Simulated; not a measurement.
**CHSi (doublet): correlated methods under varied settings at distance Si1–C2 = 1.683 Å**

Aim: run CHSi (doublet) at one geometry under a spread of methods and options, and see what each costs and gives.

Computed with an electronic-structure code, Gaussian basis. Level: the settings change from run to run.

24 further runs of the same task are left out: 1 for a mislabelled method, 5 for a known fault of the program, 16 that didn't finish, 2 set aside as unsound or not needed.

## (1) What is computed

The geometry derives from a PBE0/def2-TZVP stationary point (not a proven minimum). One bond is set to the value named and the two fragments are kept rigid.

3 atoms, charge 0, spin multiplicity 2.

Atoms are counted from 1 here; the program's logs count them from 0.

Bond lengths: Si1–C2 1.682 Å, C2–H3 1.079 Å. Angles: Si1–C2–H3 180.0°.

Geometry (Å):

```
Si    0.0000    0.0000    1.4814
C     0.0000    0.0000   -0.2010
H     0.0000    0.0000   -1.2804
```

## (2) CASCI(7,7)/6-31G

Input file in.yaml:

```yaml
crystal:
  periodic: [false, false, false]
  atoms:
    - {symbol: Si, position_ang: [0.000000, 0.000000, 1.481442]}
    - {symbol: C, position_ang: [0.000000, 0.000000, -0.201009]}
    - {symbol: H, position_ang: [0.000000, 0.000000, -1.280432]}
basis:
  gaussian: {orbitals: 6-31G}
magnetization: {spin_polarized: false, initial_magnetization: 1}
hamiltonian: {pseudopotentials: {relativity: none}}
correlation: {active_space: {window: {electrons: 7, orbitals: 7}, fixed_orbitals: true}}
```

Command:

```console
$ dft run in.yaml --threads 1 --pin off --events-out ev --progress --plain --max-ram 2393MiB
```

Output:

```text
Functional definition: HF
  name "HF"
  cite "Fock, Z. Phys. 61, 126 (1930) doi:10.1007/BF01340294"
  parent pbe
  exchange = exact_x
  correlation = 0
299 factors; integrals over basis functions are off by at most 2.4e-4 eV
mean field evaluation 1: about -8902.6284 eV, gradient 1.3e1 eV
mean field evaluation 2: about -8902.6307 eV, gradient 1.3e1 eV
mean field evaluation 4: about -8903.3093 eV, gradient 2.5e0 eV
mean field evaluation 8: about -8903.3524 eV, gradient 9.7e-2 eV
mean field evaluation 16: about -8901.1218 eV, gradient 1.8e-3 eV
mean field evaluation 32: about -8903.3536 eV, gradient 3.8e-3 eV
mean field evaluation 64: about -8900.9806 eV, gradient 1.5e1 eV
mean field -8903.35280914 eV, -327.1921808265 hartree, gradient 2.1e-6 eV, S^2 0.750000; 9 other end points of the search recorded, 0 dependent functions left out
reference -8903.35280914 eV, -327.1921808265 hartree; 11, 10 occupied and 13, 14 virtual orbitals, 299 factors
state -8904.44487609 eV, -327.2323135467 hartree
Total energy: -8904.44487609 eV, -327.2323135467 hartree
```

It took 0.36 s on 1 thread of Intel Xeon Platinum 8488C, shared host.

From the report: 304 determinants; active occupations 2.00, 1.97, 1.91, 0.98, 0.09, 0.04, 0.01.

## (3) BCCD on ROHF/STO-3G

Input file in.yaml:

```yaml
crystal:
  periodic: [false, false, false]
  atoms:
    - {symbol: Si, position_ang: [0.000000, 0.000000, 1.481442]}
    - {symbol: C, position_ang: [0.000000, 0.000000, -0.201009]}
    - {symbol: H, position_ang: [0.000000, 0.000000, -1.280432]}
basis:
  gaussian: {orbitals: STO-3G}
magnetization: {spin_polarized: false, initial_magnetization: 1}
correlation: {method: bccd, electrons: all}
accuracy: high
```

Launched as before.

Output (excerpt; [...] marks lines left out):

```text
Functional definition: HF
  name "HF"
  cite "Fock, Z. Phys. 61, 126 (1930) doi:10.1007/BF01340294"
  parent pbe
[...]
242 factors; integrals over basis functions are off by at most 4.7e-9 eV
[...]
mean field -8799.91885011 eV, -323.3910529423 hartree, gradient 2.3e-8 eV, S^2 0.750000; 9 other end points of the search recorded, 0 dependent functions left out
[...]
determinant -8799.91885011 eV, -323.3910529423 hartree, with singles and doubles -8803.44453516 eV, -323.5206194781 hartree
determinant -8796.56256665 eV, -323.2677118003 hartree, with singles and doubles -8801.96553010 eV, -323.4662670446 hartree
determinant -8788.12043787 eV, -322.9574692898 hartree, with singles and doubles -8792.24185668 eV, -323.1089286373 hartree
determinant -8799.83787183 eV, -323.3880770454 hartree, with singles and doubles -8803.48026155 eV, -323.5219323988 hartree
determinant -8799.83787183 eV, -323.3880770454 hartree, with singles and doubles -8803.48469974 eV, -323.5220954992 hartree
determinant -8799.91885011 eV, -323.3910529423 hartree, with singles and doubles -8803.44947652 eV, -323.5208010696 hartree
unrestricted determinant -8800.63465921 eV, -323.4173584416 hartree, S^2 1.3335
reference -8799.91885011 eV, -323.3910529423 hartree; 11, 10 occupied and 4, 5 virtual orbitals, 242 factors
second order -2.89679599 eV of doubles, -0.02728919 eV of singles
cycle   1  -3.52507897 eV  change    5.5e-3 eV  update   2.9e-2
[...]
cycle  26  -3.51333074 eV  change   2.6e-10 eV  update  2.9e-10
WARN: the results are in doubt because among natural orbitals full CI differs from the method by -0.140 eV
Total energy: -8803.43218085 eV, -323.5201654655 hartree
In doubt: among natural orbitals full CI differs from the method by -0.140 eV
```

Wall time 1.2 s (1 thread of Intel Xeon Platinum 8488C, shared host).

From the report: correlation -3.5133 eV; largest double amplitude 0.21. The program marks this result as in doubt; its last lines say why.

## (4) CASSCF(5,6)/6-31G*

Edit in.yaml of step 3 so:

```diff
@@ -7,5 +7,5 @@
 basis:
-  gaussian: {orbitals: STO-3G}
+  gaussian: {orbitals: "6-31G*"}
 magnetization: {spin_polarized: false, initial_magnetization: 1}
-correlation: {method: bccd, electrons: all}
-accuracy: high
+correlation: {active_space: {window: {electrons: 5, orbitals: 6}, states: [{multiplicity: 2, weights: [1, 1, 1, 1]}]}}
+output: {forces: true}
```

The command is unchanged.

Output (excerpt; [...] marks lines left out):

```text
Functional definition: HF
  name "HF"
  cite "Fock, Z. Phys. 61, 126 (1930) doi:10.1007/BF01340294"
  parent pbe
[...]
594 factors; integrals over basis functions are off by at most 1.9e-7 eV
[...]
mean field -8904.36481200 eV, -327.2293712458 hartree, gradient 9.5e-7 eV, S^2 0.750000; 9 other end points of the search recorded, 0 dependent functions left out
reference -8904.36481200 eV, -327.2293712458 hartree; 11, 10 occupied and 25, 26 virtual orbitals, 594 factors
state -8905.88415383 eV, -327.2852060281 hartree
state -8905.88156260 eV, -327.2851108024 hartree
state -8904.28276768 eV, -327.2263561726 hartree
state -8902.03508866 eV, -327.1437554921 hartree
[...]
Total energy: -8904.52089319 eV, -327.2351071238 hartree
Atom 0 at     0.000000     0.000000     1.481442 Å, force    -0.000000     0.000000     1.390814 eV/Å
Atom 1 at     0.000000     0.000000    -0.201009 Å, force     0.000000     0.000000    -1.907388 eV/Å
Atom 2 at     0.000000     0.000000    -1.280432 Å, force    -0.000000    -0.000000     0.516574 eV/Å
Dipole moment:     0.000000    -0.000000    -0.154180 e Å
```

Wall time 1.9 s (1 thread of Intel Xeon Platinum 8488C, shared host).

From the report: 300 determinants; active occupations (of the averaged states) 1.70, 1.46, 1.37, 0.28, 0.17, 0.02.

## (5) CCSDT on ROHF/6-31G

Input file in.yaml:

```yaml
crystal:
  periodic: [false, false, false]
  atoms:
    - {symbol: Si, position_ang: [0.000000, 0.000000, 1.481442]}
    - {symbol: C, position_ang: [0.000000, 0.000000, -0.201009]}
    - {symbol: H, position_ang: [0.000000, 0.000000, -1.280432]}
basis:
  gaussian: {orbitals: 6-31G, point_charges: [{charge: 0.50, position_ang: [4.658, 0.412, -0.487]}]}
magnetization: {spin_polarized: false, initial_magnetization: 1}
correlation: {method: ccsdt, electrons: valence}
scf: {lower_state_search: light}
output: {forces: true}
```

Same command.

Output (excerpt; [...] marks lines left out):

```text
Functional definition: HF
  name "HF"
  cite "Fock, Z. Phys. 61, 126 (1930) doi:10.1007/BF01340294"
  parent pbe
[...]
496 factors; integrals over basis functions are off by at most 5.3e-8 eV
[...]
mean field -8903.39834457 eV, -327.1938542228 hartree, gradient 2.5e-6 eV, S^2 0.750000; 11 other end points of the search recorded, 0 dependent functions left out
[...]
determinant -8903.39834457 eV, -327.1938542228 hartree, with singles and doubles -8907.24342573 eV, -327.3351583492 hartree
determinant -8903.33528534 eV, -327.1915368389 hartree, with singles and doubles -8907.18386431 eV, -327.3329695073 hartree
determinant -8901.20073378 eV, -327.1130935159 hartree, with singles and doubles -8906.22660121 eV, -327.2977907373 hartree
determinant -8903.39834457 eV, -327.1938542228 hartree, with singles and doubles -8907.24497622 eV, -327.3352153286 hartree
determinant -8903.33528534 eV, -327.1915368389 hartree, with singles and doubles -8907.18545960 eV, -327.3330281333 hartree
[...]
6 core orbitals not correlated: weight in the atoms' cores, before any rotation towards them, 1.000 or more for the frozen orbitals, at most 0.000 for the correlated occupied ones
reference -8903.39834457 eV, -327.1938542228 hartree; 5, 4 occupied and 13, 14 virtual orbitals, 496 factors
second order -3.27505651 eV of doubles, -0.01808424 eV of singles
cycle   1  -3.56523603 eV  change   -2.7e-1 eV  update   8.9e-2
[...]
cycle  24  -4.00921474 eV  change   -5.7e-8 eV  update   2.9e-8
[...]
Total energy: -8907.40755931 eV, -327.3411901469 hartree
Atom 0 at     0.000000     0.000000     1.481442 Å, force    -0.039810    -0.003521     2.712302 eV/Å
Atom 1 at     0.000000     0.000000    -0.201009 Å, force     0.172669     0.015272    -2.333561 eV/Å
Atom 2 at     0.000000     0.000000    -1.280432 Å, force    -0.107993    -0.009552    -0.390914 eV/Å
Dipole moment:    -0.071283    -0.006305    -0.136214 e Å
```

Run time: 6.5 s. Hardware: 1 thread of Intel Xeon Platinum 8488C, shared host.

From the report: correlation -4.0092 eV; T1 0.024; largest double amplitude 0.16.

## (6) MRCISD+Q(relaxed)(9,6)/6-31G

Input file in.yaml:

```yaml
crystal:
  periodic: [false, false, false]
  atoms:
    - {symbol: Si, position_ang: [0.000000, 0.000000, 1.481442]}
    - {symbol: C, position_ang: [0.000000, 0.000000, -0.201009]}
    - {symbol: H, position_ang: [0.000000, 0.000000, -1.280432]}
basis:
  gaussian: {orbitals: 6-31G}
magnetization: {spin_polarized: false, initial_magnetization: 1}
correlation: {method: fic_mrcisd_q_relaxed, electrons: outside_noble_gas, active_space: {window: {electrons: 9, orbitals: 6}}}
scf: {lower_state_search: full}
```

Launched as before.

Output (excerpt; [...] marks lines left out):

```text
Functional definition: HF
  name "HF"
  cite "Fock, Z. Phys. 61, 126 (1930) doi:10.1007/BF01340294"
  parent pbe
[...]
299 factors; integrals over basis functions are off by at most 2.4e-4 eV
[...]
mean field -8903.35280914 eV, -327.1921808265 hartree, gradient 2.1e-6 eV, S^2 0.750000; 14 other end points of the search recorded, 0 dependent functions left out
reference -8903.35280914 eV, -327.1921808265 hartree; 11, 10 occupied and 13, 14 virtual orbitals, 299 factors
state -8904.20271868 eV, -327.2234144262 hartree
contracted CI cycle   1: correlation 0.00000000 eV, 0.0000000000 hartree, residual 1.20e1 eV
contracted CI cycle   2: correlation -2.66484375 eV, -0.0979312015 hartree, residual 3.28e0 eV
contracted CI cycle   3: correlation -2.88255469 eV, -0.1059319309 hartree, residual 1.34e0 eV
contracted CI cycle   4: correlation -2.92746328 eV, -0.1075822911 hartree, residual 4.70e-1 eV
contracted CI cycle   5: correlation -2.93254672 eV, -0.1077691042 hartree, residual 1.98e-1 eV
contracted CI cycle   6: correlation -2.93356448 eV, -0.1078065061 hartree, residual 7.27e-2 eV
contracted CI cycle   7: correlation -2.93370534 eV, -0.1078116827 hartree, residual 3.26e-2 eV
contracted CI cycle   8: correlation -2.93373075 eV, -0.1078126165 hartree, residual 1.29e-2 eV
contracted CI cycle   9: correlation -2.93373473 eV, -0.1078127629 hartree, residual 4.56e-3 eV
contracted CI cycle  10: correlation -2.93373521 eV, -0.1078127805 hartree, residual 1.16e-3 eV
state -8904.20271868 eV, -327.2234144262 hartree; corrected -8907.37827878 eV, -327.3401141072 hartree
Total energy: -8907.37827878 eV, -327.3401141072 hartree
```

Run time: 1 s. Hardware: 1 thread of Intel Xeon Platinum 8488C, shared host.

From the report: 17 determinants; active occupations 2.00, 2.00, 1.99, 1.88, 1.00, 0.13.

## (7) CASSCF(3,9)/6-31G

Edit in.yaml of step 6 so:

```diff
@@ -9,3 +9,3 @@
 magnetization: {spin_polarized: false, initial_magnetization: 1}
-correlation: {method: fic_mrcisd_q_relaxed, electrons: outside_noble_gas, active_space: {window: {electrons: 9, orbitals: 6}}}
-scf: {lower_state_search: full}
+correlation: {active_space: {window: {electrons: 3, orbitals: 9}}}
+accuracy: high
```

The command is unchanged.

Output:

```text
Functional definition: HF
  name "HF"
  cite "Fock, Z. Phys. 61, 126 (1930) doi:10.1007/BF01340294"
  parent pbe
  exchange = exact_x
  correlation = 0
515 factors; integrals over basis functions are off by at most 3.8e-9 eV
mean field evaluation 1: about -8902.6281 eV, gradient 1.3e1 eV
mean field evaluation 2: about -8902.6307 eV, gradient 1.3e1 eV
mean field evaluation 4: about -8903.3094 eV, gradient 2.5e0 eV
mean field evaluation 8: about -8903.3525 eV, gradient 9.7e-2 eV
mean field evaluation 16: about -8901.0273 eV, gradient 3.5e0 eV
mean field evaluation 32: about -8893.9017 eV, gradient 5.4e-5 eV
mean field evaluation 64: about -8901.1218 eV, gradient 1.8e-3 eV
mean field -8903.35286205 eV, -327.1921827710 hartree, gradient 1.6e-8 eV, S^2 0.750000; 9 other end points of the search recorded, 0 dependent functions left out
reference -8903.35286205 eV, -327.1921827710 hartree; 11, 10 occupied and 13, 14 virtual orbitals, 515 factors
state -8904.61586418 eV, -327.2385972432 hartree
Total energy: -8904.61586418 eV, -327.2385972432 hartree
```

Wall time 6.5 s (1 thread of Intel Xeon Platinum 8488C, shared host).

From the report: 324 determinants; active occupations 1.89, 0.97, 0.11, 0.03, 0.00, 0.00, 0.00, 0.00, 0.00.

## (8) The runs in one table

Where basis and cores are those of an earlier FCI/6-31G run (-8907.3914 eV), and the state is the same kind, the miss against it is given. † marks a result that the program doubts.

| level | correlated | functions | energy (eV) | from FCI (meV) | time |
| --- | --- | --- | --- | --- | --- |
| CASCI(7,7)/6-31G |  | 24 | -8904.4449 |  | 0.36 s |
| BCCD on ROHF/STO-3G † | all | 15 | -8803.4322 |  | 1.2 s |
| CASSCF(5,6)/6-31G* (mean of several states) |  | 36 | -8904.5209 |  | 1.9 s |
| CCSDT on ROHF/6-31G (beside a point charge) | valence | 24 | -8907.4076 |  | 6.5 s |
| MRCISD+Q(relaxed)(9,6)/6-31G | outside noble gas | 24 | -8907.3783 | 13.1 | 1 s |
| CASSCF(3,9)/6-31G |  | 24 | -8904.6159 | 2775.5 | 6.5 s |

## (9) Results

| quantity | value |
| --- | --- |
| runs | 6 |
| quickest | CASCI(7,7)/6-31G, 0.36 s |
| slowest | CCSDT on ROHF/6-31G (beside a point charge), 6.5 s |

In words: Total energies in different bases, with other cores or another treatment of relativity can't be set against each other. CCSDT on ROHF/6-31G (beside a point charge) took 18 times as long as CASCI(7,7)/6-31G; the jobs differ in more than the method. Hartree-Fock, CASSCF and CASCI lack dynamic correlation by design.
